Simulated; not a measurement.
**Question.** P (black phosphorus, space group No. 64) is relaxed with the unnamed program at the r²SCAN+D4 level (PAW). What lattice parameters of the conventional cell result?

**Answer.** a = 3.298 Å, b = 10.688 Å, c = 4.473 Å.

**Question.** Give the free coordinates with the occupied sites.

**Answer.** In one choice of origin and axes:

```csv
atom,site,symmetry,x,y,z
P,8f,m..,0.0000,0.4012,0.4144
```

**Question.** Is it a metal or does it have a gap at this level?

**Answer.** No gap at this level.

Measured, for comparison: gap (eV) 0.35 [temperature not stated; as given in arXiv:1807.05623] against 0.00. The calculation is for a static lattice.

Space group Cmce (black phosphorus). The cell was relaxed with r²SCAN+D4 under the symmetry of its start.

Potentials: the earlier of the program's two PAW sets. The files were generated under PBE; for other functionals the program regenerates the frozen cores, and for LDA and PBEsol the local potential too.
